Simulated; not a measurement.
According to PBEsol in a plane-wave PAW code, Sr in the fcc (Cu type) structure (Fm-3m) relaxes to a = 5.919 Å. Sr has 12 nearest neighbours from 4.19 Å (cuboctahedral).

Electronic character: metallic (no gap).

The bulk modulus is 12.5 GPa. The relaxed-ion elastic constants in GPa are C11 = 15.8, C12 = 11.0, C44 = 12.4. The elastic constants imply a Debye temperature near 136 K.

Measured, for comparison: a (Å) 6.045 [static lattice; 0 K; as given in Gábor I. Csonka, John P. Perdew, Adrienn Ruzsinszky et al., Physical Review B (2009), arXiv:0903.4037] against 5.919; B₀ (GPa) 12.5 [static lattice; 0 K; as given in H. Levämäki, M. P. J. Punkkinen, K. Kokko et al., Physical Review B (2014), arXiv:1402.3671] against 12.5; C11 (GPa) 15.0 [temperature not stated; as given in Michael J. Mehl, Dimitrios A. Papaconstantopoulos, Physical review. B, Condensed matter (1996), arXiv:mtrl-th/9602003] against 15.8. The calculation is for a static lattice.

The PBEsol relaxation kept the symmetry of its start. As this level gives no gap, shear constants depend on the k-mesh and smearing (Fermi–Dirac, 0.1 eV here). Scalar-relativistic: spin–orbit coupling is off unless named, which matters more the heavier the elements.

Potentials: the later of the program's two PAW sets.
